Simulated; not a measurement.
**BH4 (doublet): correlated methods under varied settings at scale of all distances = 1.759**

What do other methods and options give for BH4 (doublet) at this geometry, and how long do they take?

Method: the settings change from run to run; program: unnamed code, Gaussian basis.

13 further runs of the same task are left out: 12 that didn't finish, 1 set aside as unsound or not needed.

### Step 1. The system

The geometry derives from a PBE0/def2-TZVP stationary point (not a proven minimum). All distances are scaled together.

5 atoms, charge 0, spin multiplicity 2.

Atoms are counted from 1 here; the program's logs count them from 0.

No contacts short enough for the rule that draws bonds.

### Step 2. MP2 on UHF/def2-mTZVP

The input, in.yaml:

```yaml
crystal:
  periodic: [false, false, false]
  atoms:
    - {symbol: B, position_ang: [0.000000, 0.000000, 0.000000]}
    - {symbol: H, position_ang: [0.729431, 1.429179, 1.425938]}
    - {symbol: H, position_ang: [-0.746391, -1.420734, 1.425601]}
    - {symbol: H, position_ang: [-0.726136, 1.422409, -1.434364]}
    - {symbol: H, position_ang: [0.743097, -1.430854, -1.417175]}
basis:
  gaussian: {orbitals: def2-mTZVP}
magnetization: {spin_polarized: true, initial_magnetization: 1}
correlation: {method: mp2, electrons: outside_noble_gas}
output: {forces: true}
```

Launch:

```
dft run in.yaml --threads 1 --pin off --events-out ev --progress --plain --max-ram 2393MiB
```

Standard output:

```text
Functional definition: HF
  name "HF"
  cite "Fock, Z. Phys. 61, 126 (1930) doi:10.1007/BF01340294"
  parent pbe
  exchange = exact_x
  correlation = 0
321 factors; integrals over basis functions are off by at most 2.3e-4 eV
mean field evaluation 1: about -718.8339 eV, gradient 6.8e0 eV
mean field evaluation 2: about -718.8334 eV, gradient 6.8e0 eV
mean field evaluation 4: about -720.0273 eV, gradient 3.0e0 eV
mean field evaluation 8: about -721.7308 eV, gradient 2.3e0 eV
mean field evaluation 16: about -721.8278 eV, gradient 5.3e0 eV
mean field evaluation 32: about -722.6933 eV, gradient 5.6e-3 eV
mean field evaluation 64: about -721.3781 eV, gradient 8.3e-2 eV
mean field evaluation 96: about -720.3041 eV, gradient 7.6e0 eV
mean field evaluation 128: about -720.0288 eV, gradient 3.0e0 eV
mean field -722.69328364 eV, -26.5584883147 hartree, gradient 2.2e-6 eV, S^2 2.273127; 12 other end points of the search recorded, 0 dependent functions left out
1 core orbitals not correlated: weight in the atoms' cores, before any rotation towards them, 1.000 or more for the frozen orbitals, at most 0.000 for the correlated occupied ones
reference -722.69328364 eV, -26.5584883147 hartree; 4, 3 occupied and 26, 27 virtual orbitals, 321 factors
second order -1.21082894 eV of doubles, -0.00000000 eV of singles
the calculation of the forces begins
WARN: the results are in doubt because the forces break the atoms' symmetry
Total energy: -723.90411258 eV, -26.6029854574 hartree
Atom 0 at     0.000000     0.000000     0.000000 Å, force    -0.423961     0.754896     0.747454 eV/Å
Atom 1 at     0.729431     1.429179     1.425938 Å, force    -0.327845    -0.740797    -0.738762 eV/Å
Atom 2 at    -0.746391    -1.420734     1.425601 Å, force     0.501931     0.781904    -1.070251 eV/Å
Atom 3 at    -0.726136     1.422409    -1.434364 Å, force     0.488744    -1.069127     0.791733 eV/Å
Atom 4 at     0.743097    -1.430854    -1.417175 Å, force    -0.238870     0.273124     0.269825 eV/Å
Dipole moment:     0.110955    -0.064545    -0.063379 e Å
In doubt: the forces break the atoms' symmetry
```

Wall time 2.3 s (1 thread of Intel Xeon at 2.50GHz, shared host).

From the report: ⟨S²⟩ of the determinant 2.273 (pure doublet: 0.75). The determinant is far from a pure spin state, so its energy mixes those of several spin states (harmless only where they are near-degenerate, as at dissociation). Mind the lines of doubt at the end of the log.

### Step 3. NEVPT2(9,6)/6-31G

in.yaml, as its differences from that of step 2:

```diff
@@ -9,5 +9,5 @@
 basis:
-  gaussian: {orbitals: def2-mTZVP}
-magnetization: {spin_polarized: true, initial_magnetization: 1}
-correlation: {method: mp2, electrons: outside_noble_gas}
+  gaussian: {orbitals: 6-31G}
+magnetization: {spin_polarized: false, initial_magnetization: 1}
+correlation: {method: sc_nevpt2, electrons: all, active_space: {window: {electrons: 9, orbitals: 6}}}
 output: {forces: true}
```

The command is unchanged.

Standard output:

```text
Functional definition: HF
  name "HF"
  cite "Fock, Z. Phys. 61, 126 (1930) doi:10.1007/BF01340294"
  parent pbe
  exchange = exact_x
  correlation = 0
254 factors; integrals over basis functions are off by at most 1.6e-4 eV
mean field evaluation 1: about -718.2949 eV, gradient 9.1e0 eV
mean field evaluation 2: about -718.2952 eV, gradient 9.1e0 eV
mean field evaluation 4: about -719.1356 eV, gradient 1.7e0 eV
mean field evaluation 8: about -719.1830 eV, gradient 4.5e-5 eV
mean field evaluation 16: about -719.1830 eV, gradient 7.8e-6 eV
mean field evaluation 32: about -719.1725 eV, gradient 1.4e0 eV
mean field evaluation 64: about -719.1565 eV, gradient 3.2e0 eV
mean field -719.82779334 eV, -26.4531834884 hartree, gradient 1.8e-6 eV, S^2 0.750000; 8 other end points of the search recorded, 0 dependent functions left out
reference -719.18299696 eV, -26.4294876584 hartree; 5, 4 occupied and 12, 13 virtual orbitals, 254 factors
state -721.38646058 eV, -26.5104634531 hartree
state -721.38646058 eV, -26.5104634531 hartree; corrected -722.75067633 eV, -26.5605974570 hartree
the calculation of the forces begins
WARN: the results are in doubt because the forces break the atoms' symmetry
Total energy: -722.75067633 eV, -26.5605974570 hartree
Atom 0 at     0.000000     0.000000     0.000000 Å, force    -0.773489     2.359783     2.340425 eV/Å
Atom 1 at     0.729431     1.429179     1.425938 Å, force    -0.779134    -2.219144    -2.211609 eV/Å
Atom 2 at    -0.746391    -1.420734     1.425601 Å, force     0.888693     1.401454    -2.010577 eV/Å
Atom 3 at    -0.726136     1.422409    -1.434364 Å, force     0.864400    -2.008482     1.419535 eV/Å
Atom 4 at     0.743097    -1.430854    -1.417175 Å, force    -0.200471     0.466389     0.462226 eV/Å
Dipole moment:    -0.016456    -0.173254    -0.172351 e Å
In doubt: the forces break the atoms' symmetry
```

Wall time 2.1 s (1 thread of Intel Xeon at 2.50GHz, shared host).

From the report: 55 determinants; active occupations 2.00, 2.00, 2.00, 1.49, 1.03, 0.49. Mind the lines of doubt at the end of the log.

### Step 4. NEVPT4(SD)(9,5)/6-31G

in.yaml, as its differences from that of step 3:

```diff
@@ -9,5 +9,4 @@
 basis:
-  gaussian: {orbitals: 6-31G}
+  gaussian: {orbitals: 6-31G, point_charges: [{charge: -1.00, position_ang: [5.018, -0.088, 0.300]}]}
 magnetization: {spin_polarized: false, initial_magnetization: 1}
-correlation: {method: sc_nevpt2, electrons: all, active_space: {window: {electrons: 9, orbitals: 6}}}
-output: {forces: true}
+correlation: {method: fic_nevpt4_sd, electrons: all, active_space: {window: {electrons: 9, orbitals: 5}}}
```

The command is unchanged.

Standard output:

```text
Functional definition: HF
  name "HF"
  cite "Fock, Z. Phys. 61, 126 (1930) doi:10.1007/BF01340294"
  parent pbe
  exchange = exact_x
  correlation = 0
254 factors; integrals over basis functions are off by at most 1.0e-4 eV
mean field evaluation 1: about -718.3352 eV, gradient 9.3e0 eV
mean field evaluation 2: about -718.3355 eV, gradient 9.3e0 eV
mean field evaluation 4: about -719.2033 eV, gradient 1.7e0 eV
mean field evaluation 8: about -719.2522 eV, gradient 9.0e-2 eV
mean field evaluation 16: about -719.8726 eV, gradient 1.3e-2 eV
mean field evaluation 32: about -719.8003 eV, gradient 2.1e0 eV
mean field evaluation 64: about -719.8580 eV, gradient 1.8e0 eV
mean field evaluation 96: about -719.2038 eV, gradient 1.7e0 eV
mean field evaluation 128: about -719.8620 eV, gradient 1.2e-1 eV
mean field -719.91063484 eV, -26.4562278575 hartree, gradient 1.4e-6 eV, S^2 0.750000; 15 other end points of the search recorded, 0 dependent functions left out
reference -719.91063484 eV, -26.4562278575 hartree; 5, 4 occupied and 12, 13 virtual orbitals, 254 factors
state -719.91063484 eV, -26.4562278575 hartree
state -719.91063484 eV, -26.4562278575 hartree; corrected -723.71584533 eV, -26.5960667638 hartree
state -719.87192914 eV, -26.4548054491 hartree
state -719.87192914 eV, -26.4548054491 hartree; corrected -723.67755240 eV, -26.5946595246 hartree
state -719.91063484 eV, -26.4562278575 hartree; corrected -723.71584533 eV, -26.5960667638 hartree
state -719.86213833 eV, -26.4544456434 hartree
state -719.86213833 eV, -26.4544456434 hartree; corrected -723.67345456 eV, -26.5945089314 hartree
state -719.91063484 eV, -26.4562278575 hartree; corrected -723.71584533 eV, -26.5960667638 hartree
Total energy: -723.71584533 eV, -26.5960667638 hartree
```

Run time: 2.7 s. Hardware: 1 thread of Intel Xeon at 2.50GHz, shared host.

From the report: 5 determinants; active occupations 2.00, 2.00, 2.00, 2.00, 1.00.

### Step 5. CCSDT(Q)/B on ROHF/STO-3G

in.yaml, as its differences from that of step 4:

```diff
@@ -9,4 +9,5 @@
 basis:
-  gaussian: {orbitals: 6-31G, point_charges: [{charge: -1.00, position_ang: [5.018, -0.088, 0.300]}]}
+  gaussian: {orbitals: STO-3G}
 magnetization: {spin_polarized: false, initial_magnetization: 1}
-correlation: {method: fic_nevpt4_sd, electrons: all, active_space: {window: {electrons: 9, orbitals: 5}}}
+correlation: {method: ccsdt_q_b, electrons: outside_noble_gas, diis_vectors: 4}
+scf: {lower_state_search: light}
```

Launched as before.

Standard output:

```text
Functional definition: HF
  name "HF"
  cite "Fock, Z. Phys. 61, 126 (1930) doi:10.1007/BF01340294"
  parent pbe
  exchange = exact_x
  correlation = 0
125 factors; integrals over basis functions are off by at most 4.4e-8 eV
mean field evaluation 1: about -700.5019 eV, gradient 1.6e1 eV
mean field evaluation 2: about -700.5051 eV, gradient 1.6e1 eV
mean field evaluation 4: about -702.7630 eV, gradient 2.4e0 eV
mean field evaluation 8: about -702.8435 eV, gradient 4.4e-5 eV
mean field evaluation 16: about -702.8435 eV, gradient 6.3e-6 eV
mean field evaluation 32: about -702.1231 eV, gradient 1.1e1 eV
mean field evaluation 64: about -701.9483 eV, gradient 3.9e-5 eV
mean field evaluation 96: about -701.9559 eV, gradient 2.4e-2 eV
mean field evaluation 128: about -695.3671 eV, gradient 8.3e0 eV
mean field evaluation 160: about -699.4755 eV, gradient 3.9e0 eV
mean field evaluation 192: about -701.9483 eV, gradient 4.3e-3 eV
mean field evaluation 224: about -701.9483 eV, gradient 6.4e-4 eV
mean field -704.01970128 eV, -25.8722468205 hartree, gradient 1.4e-6 eV, S^2 0.750000; 10 other end points of the search recorded, 0 dependent functions left out
mean field evaluation 256: about -703.8320 eV, gradient 4.7e0 eV
mean field evaluation 288: about -708.8698 eV, gradient 4.3e-2 eV
mean field evaluation 320: about -708.0813 eV, gradient 2.9e0 eV
mean field evaluation 352: about -708.8699 eV, gradient 7.9e-4 eV
mean field evaluation 384: about -705.3691 eV, gradient 8.1e0 eV
mean field evaluation 416: about -708.8889 eV, gradient 2.5e-4 eV
mean field evaluation 448: about -701.4476 eV, gradient 8.3e0 eV
mean field evaluation 480: about -701.9483 eV, gradient 6.0e-3 eV
determinant -704.01970128 eV, -25.8722468205 hartree, with singles and doubles -710.70591514 eV, -26.1179606477 hartree
determinant -703.02644616 eV, -25.8357453679 hartree, with singles and doubles -710.72839210 eV, -26.1187866606 hartree
determinant -702.84345462 eV, -25.8290205529 hartree, with singles and doubles -710.62470264 eV, -26.1149761432 hartree
determinant -701.94825487 eV, -25.7961225688 hartree, with singles and doubles -710.33581571 eV, -26.1043597445 hartree
determinant -704.01970128 eV, -25.8722468205 hartree, with singles and doubles -710.77056170 eV, -26.1203363649 hartree
determinant -703.02644616 eV, -25.8357453679 hartree, with singles and doubles -710.78399934 eV, -26.1208301892 hartree
determinant -702.84345462 eV, -25.8290205529 hartree, with singles and doubles -710.69302357 eV, -26.1174868910 hartree
determinant -701.94825487 eV, -25.7961225688 hartree, with singles and doubles -710.54171978 eV, -26.1119265796 hartree
determinant -701.94825471 eV, -25.7961225628 hartree, with singles and doubles -710.33581871 eV, -26.1043598548 hartree
determinant -701.94825471 eV, -25.7961225628 hartree, with singles and doubles -710.54169898 eV, -26.1119258151 hartree
mean field evaluation 512: about -702.8435 eV, gradient 4.3e-4 eV
unrestricted determinant -708.97575492 eV, -26.0543784324 hartree, S^2 2.5308
1 core orbitals not correlated: weight in the atoms' cores, before any rotation towards them, 1.000 or more for the frozen orbitals, at most 0.000 for the correlated occupied ones
reference -702.84345462 eV, -25.8290205529 hartree; 4, 3 occupied and 4, 5 virtual orbitals, 125 factors
second order -4.38890184 eV of doubles, -0.29031562 eV of singles
cycle   1  -5.98990828 eV  change    -1.9e0 eV  update   2.2e-1
cycle   2  -7.08718682 eV  change    -1.1e0 eV  update   1.4e-1
cycle   3  -7.70293793 eV  change   -6.2e-1 eV  update   8.8e-2
cycle   4  -8.07162607 eV  change   -3.7e-1 eV  update   5.9e-2
cycle   5  -8.66315699 eV  change   -5.9e-1 eV  update   4.0e-2
cycle   6  -8.64400288 eV  change    1.9e-2 eV  update   1.5e-2
cycle   7  -8.70285496 eV  change   -5.9e-2 eV  update   1.1e-2
cycle   8  -8.75021749 eV  change   -4.7e-2 eV  update   7.0e-3
cycle   9  -8.70636566 eV  change    4.4e-2 eV  update   4.4e-3
cycle  10  -8.71228458 eV  change   -5.9e-3 eV  update   2.9e-3
cycle  11  -8.72263259 eV  change   -1.0e-2 eV  update   2.1e-3
cycle  12  -8.72419409 eV  change   -1.6e-3 eV  update   1.1e-3
cycle  13  -8.72295762 eV  change    1.2e-3 eV  update   7.5e-4
cycle  14  -8.72167676 eV  change    1.3e-3 eV  update   3.8e-4
cycle  15  -8.72151573 eV  change    1.6e-4 eV  update   2.1e-4
cycle  16  -8.72218335 eV  change   -6.7e-4 eV  update   1.5e-4
cycle  17  -8.72246630 eV  change   -2.8e-4 eV  update   7.8e-5
cycle  18  -8.72239690 eV  change    6.9e-5 eV  update   6.5e-5
cycle  19  -8.72227066 eV  change    1.3e-4 eV  update   4.1e-5
cycle  20  -8.72212846 eV  change    1.4e-4 eV  update   2.2e-5
cycle  21  -8.72215643 eV  change   -2.8e-5 eV  update   1.3e-5
cycle  22  -8.72218411 eV  change   -2.8e-5 eV  update   8.2e-6
cycle  23  -8.72219301 eV  change   -8.9e-6 eV  update   5.8e-6
cycle  24  -8.72218295 eV  change    1.0e-5 eV  update   3.9e-6
cycle  25  -8.72216754 eV  change    1.5e-5 eV  update   2.8e-6
cycle  26  -8.72216623 eV  change    1.3e-6 eV  update   2.1e-6
cycle  27  -8.72216805 eV  change   -1.8e-6 eV  update   1.7e-6
cycle  28  -8.72217123 eV  change   -3.2e-6 eV  update   9.3e-7
cycle  29  -8.72217134 eV  change   -1.1e-7 eV  update   4.5e-7
cycle  30  -8.72217090 eV  change    4.4e-7 eV  update   3.2e-7
perturbative correction -0.07662636 eV, -0.0028159667 hartree
WARN: these amplitudes may be one of several solutions (largest doubles amplitude 0.30, level shift 1.78 eV)
Total energy: -711.64225188 eV, -26.1523703883 hartree
```

It took 10 s on 1 thread of Intel Xeon at 2.50GHz, shared host.

From the report: correlation -8.7988 eV; T1 0.066; largest double amplitude 0.30. The report flags that the cluster equations may have other roots.

### Step 6. HF/def2-SVPD

in.yaml, as its differences from that of step 5:

```diff
@@ -9,5 +9,5 @@
 basis:
-  gaussian: {orbitals: STO-3G}
-magnetization: {spin_polarized: false, initial_magnetization: 1}
-correlation: {method: ccsdt_q_b, electrons: outside_noble_gas, diis_vectors: 4}
-scf: {lower_state_search: light}
+  gaussian: {orbitals: def2-SVPD}
+magnetization: {spin_polarized: true, initial_magnetization: 1}
+hamiltonian: {xc: hf}
+output: {forces: true, orbitals: {seedname: orbitals}}
```

The command is unchanged.

Standard output:

```text
Functional definition: HF
  name "HF"
  cite "Fock, Z. Phys. 61, 126 (1930) doi:10.1007/BF01340294"
  parent pbe
  exchange = exact_x
  correlation = 0
466 factors; their error is unknown
mean field evaluation 1: about -718.1796 eV, gradient 7.4e0 eV
mean field evaluation 2: about -719.1648 eV, gradient 4.4e0 eV
mean field evaluation 4: about -719.9752 eV, gradient 2.7e0 eV
mean field evaluation 8: about -721.2684 eV, gradient 4.4e-1 eV
mean field evaluation 16: about -718.1804 eV, gradient 7.4e0 eV
mean field evaluation 32: about -721.9602 eV, gradient 3.5e-1 eV
mean field evaluation 64: about -721.7445 eV, gradient 1.2e0 eV
mean field evaluation 96: about -721.9142 eV, gradient 8.7e-1 eV
mean field evaluation 128: about -716.3910 eV, gradient 7.5e0 eV
mean field evaluation 160: about -716.2726 eV, gradient 7.6e0 eV
mean field evaluation 192: about -719.4888 eV, gradient 2.9e0 eV
mean field -721.97178820 eV, -26.5319738464 hartree, gradient 6.9e-6 eV, S^2 2.270789; 6 other end points of the search recorded, 0 dependent functions left out
the calculation of the forces begins
reference -721.97178820 eV, -26.5319738464 hartree; 5, 4 occupied and 47, 48 virtual orbitals, 466 factors
WARN: the results are in doubt because the forces break the atoms' symmetry
Total energy: -721.97178820 eV, -26.5319738464 hartree
Atom 0 at     0.000000     0.000000     0.000000 Å, force    -0.247598     0.757275     0.751067 eV/Å
Atom 1 at     0.729431     1.429179     1.425938 Å, force    -0.300171    -0.690766    -0.688828 eV/Å
Atom 2 at    -0.746391    -1.420734     1.425601 Å, force     0.388807     0.596102    -0.893419 eV/Å
Atom 3 at    -0.726136     1.422409    -1.434364 Å, force     0.378201    -0.892603     0.604094 eV/Å
Atom 4 at     0.743097    -1.430854    -1.417175 Å, force    -0.219239     0.229992     0.227086 eV/Å
Dipole moment:     0.098053    -0.085231    -0.084035 e Å
In doubt: the forces break the atoms' symmetry
```

Run time: 4.1 s. Hardware: 1 thread of Intel Xeon at 2.50GHz, shared host.

From the report: ⟨S²⟩ of the determinant 2.271 (pure doublet: 0.75). The determinant is far from a pure spin state, so its energy mixes those of several spin states (harmless only where they are near-degenerate, as at dissociation). The program marks this result as in doubt; its last lines say why.

### Step 7. CISD/aug-cc-pVDZ

in.yaml, as its differences from that of step 6:

```diff
@@ -9,5 +9,4 @@
 basis:
-  gaussian: {orbitals: def2-SVPD}
-magnetization: {spin_polarized: true, initial_magnetization: 1}
-hamiltonian: {xc: hf}
-output: {forces: true, orbitals: {seedname: orbitals}}
+  gaussian: {orbitals: aug-cc-pVDZ}
+magnetization: {spin_polarized: false, initial_magnetization: 1}
+correlation: {active_space: {ras: {orbitals: [3, 1, 54], electrons: 7, max_holes: 2, max_particles: 2}, fixed_orbitals: true}}
```

Launched as before.

Standard output:

```text
Functional definition: HF
  name "HF"
  cite "Fock, Z. Phys. 61, 126 (1930) doi:10.1007/BF01340294"
  parent pbe
  exchange = exact_x
  correlation = 0
562 factors; integrals over basis functions are off by at most 1.1e-3 eV
mean field evaluation 1: about -718.9316 eV, gradient 8.3e0 eV
mean field evaluation 2: about -718.9316 eV, gradient 8.3e0 eV
mean field evaluation 4: about -719.6653 eV, gradient 1.7e0 eV
mean field evaluation 8: about -719.7077 eV, gradient 4.8e-4 eV
mean field evaluation 16: about -719.7077 eV, gradient 4.5e-5 eV
mean field evaluation 32: about -719.7026 eV, gradient 9.1e-1 eV
mean field evaluation 64: about -720.1861 eV, gradient 3.6e0 eV
mean field -720.36205900 eV, -26.4728173893 hartree, gradient 8.1e-7 eV, S^2 0.750000; 8 other end points of the search recorded, 0 dependent functions left out
reference -720.36205900 eV, -26.4728173893 hartree; 5, 4 occupied and 54, 55 virtual orbitals, 562 factors
state -725.20000196 eV, -26.6506085138 hartree
Total energy: -725.20000196 eV, -26.6506085138 hartree
```

It took 12 s on 1 thread of Intel Xeon at 2.50GHz, shared host.

From the report: 35,506 determinants.

### Step 8. CASSCF(1,6)/6-31G*

in.yaml, as its differences from that of step 7:

```diff
@@ -9,4 +9,5 @@
 basis:
-  gaussian: {orbitals: aug-cc-pVDZ}
+  gaussian: {orbitals: "6-31G*"}
 magnetization: {spin_polarized: false, initial_magnetization: 1}
-correlation: {active_space: {ras: {orbitals: [3, 1, 54], electrons: 7, max_holes: 2, max_particles: 2}, fixed_orbitals: true}}
+correlation: {active_space: {window: {electrons: 1, orbitals: 6}, states: [{multiplicity: 2, weights: [0.5, 1, 1, 1]}], root: 0}}
+output: {forces: true}
```

Launched as before.

Standard output:

```text
Functional definition: HF
  name "HF"
  cite "Fock, Z. Phys. 61, 126 (1930) doi:10.1007/BF01340294"
  parent pbe
  exchange = exact_x
  correlation = 0
463 factors; integrals over basis functions are off by at most 2.0e-8 eV
mean field evaluation 1: about -718.3516 eV, gradient 9.4e0 eV
mean field evaluation 2: about -718.3513 eV, gradient 9.4e0 eV
mean field evaluation 4: about -719.2074 eV, gradient 1.8e0 eV
mean field evaluation 8: about -719.2558 eV, gradient 1.5e-4 eV
mean field evaluation 16: about -719.2558 eV, gradient 7.5e-6 eV
mean field evaluation 32: about -719.2463 eV, gradient 1.4e0 eV
mean field evaluation 64: about -718.1828 eV, gradient 9.5e0 eV
mean field -719.89977917 eV, -26.4558289188 hartree, gradient 8.9e-7 eV, S^2 0.750000; 8 other end points of the search recorded, 0 dependent functions left out
reference -719.89977917 eV, -26.4558289188 hartree; 5, 4 occupied and 18, 19 virtual orbitals, 463 factors
state -719.01839029 eV, -26.4234384749 hartree
state -716.30012224 eV, -26.3235439666 hartree
state -714.50796471 eV, -26.2576833922 hartree
state -712.94787187 eV, -26.2003510378 hartree
the calculation of the forces begins
Total energy: -719.01839029 eV, -26.4234384749 hartree
Atom 0 at     0.000000     0.000000     0.000000 Å, force    -0.010788     0.000012    -0.000064 eV/Å
Atom 1 at     0.729431     1.429179     1.425938 Å, force    -1.096919    -2.235778    -2.230400 eV/Å
Atom 2 at    -0.746391    -1.420734     1.425601 Å, force     1.128884     2.227993    -2.235829 eV/Å
Atom 3 at    -0.726136     1.422409    -1.434364 Å, force     1.097121    -2.230525     2.249076 eV/Å
Atom 4 at     0.743097    -1.430854    -1.417175 Å, force    -1.118297     2.238299     2.217217 eV/Å
Dipole moment:     0.008314    -0.000009     0.000049 e Å
```

Run time: 3.8 s. Hardware: 1 thread of Intel Xeon at 2.50GHz, shared host.

From the report: 6 determinants; active occupations (of the averaged states) 0.29, 0.29, 0.29, 0.14, 0.00, 0.00.

(Part 1 of 2 ends here.)
